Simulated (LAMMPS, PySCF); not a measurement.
**Rock-salt MgO: properties by level of theory**

Reference values: lattice constant a 4.189 Å (measured, static lattice: zero-point anharmonic expansion removed; as tabulated in Mejia-Rodriguez and Trickey (2018), arXiv:1807.09216); bulk modulus 170 GPa (measured, 0 K value with the zero-point phonon effect removed; as tabulated in Mejia-Rodriguez and Trickey (2018), arXiv:1807.09216).

```
level (code)                                  lattice parameter a (Å)  bulk modulus (GPa)
--------------------------------------------  -----------------------  ------------------
ionic model binks1994 (shell model, LAMMPS)                     4.212                 239
ionic model bush1994 (shell model, LAMMPS)                      4.206                 247
ionic model catlow1992 (shell model, LAMMPS)                    4.242                 211
ionic model lewis1985b (shell model, LAMMPS)                    4.210                 210
ionic model matsui1994 (rigid ions, LAMMPS)                     4.129                 191
Hartree–Fock (PySCF)                                            4.181                 183
```

Differences from the reference values (errors of the level alone only where the reference is corrected to a static lattice):

```csv
level,lattice constant a (%),bulk modulus (%)
ionic model binks1994,+0.55,+41
ionic model bush1994,+0.41,+45
ionic model catlow1992,+1.27,+24
ionic model lewis1985b,+0.50,+24
ionic model matsui1994,-1.43,+12.4
Hartree–Fock,-0.19,+7.6
```

No nearest level is named: empirical potentials aren't ranked on values they can be fitted to, which leaves only Hartree–Fock. Its values carry a numerical uncertainty of about 0.02 Å and 5 GPa, so its small difference in lattice constant isn't resolved.

Empirical potentials (ionic model binks1994, ionic model bush1994, ionic model catlow1992, ionic model lewis1985b, ionic model matsui1994) are fitted to chosen data, which need not cover the solid at hand: agreement can be built in, and what lay outside the fit can be far off.

Differences are worked out from the printed values.

Static lattice: no zero-point or thermal effects.
